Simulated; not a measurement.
Task: RuO2 (rutile, P4_2/mnm) is relaxed with r²SCAN (plane waves, PAW). What lattice parameters of the conventional cell result?

Result: a = 4.479 Å, c = 3.107 Å.

Task: Give the free coordinates with the occupied sites.

Result: In one choice of origin and axes:

```csv
atom,site,symmetry,x,y,z
Ru,2a,m.mm,0.0000,0.0000,0.0000
O,4f,m.2m,0.3053,0.3053,0.0000
```

Task: Is it a metal or does it have a gap at this level?

Result: No gap at this level.

Measured, for comparison: a (Å) 4.497 [room temperature; as given in Zenji Hiroi, Progress in Solid State Chemistry (2015), arXiv:1503.02262] against 4.479; c (Å) 3.105 [room temperature; as given in Zenji Hiroi, Progress in Solid State Chemistry (2015), arXiv:1503.02262] against 3.107. The calculation is for a static lattice.

The cell was relaxed with r²SCAN under the symmetry of its start; of distortions, only those at the zone centre were tested. No spin polarisation was allowed. Scalar-relativistic: spin–orbit coupling is off unless named, which matters more the heavier the elements.

Potentials: the later of the program's two PAW sets.
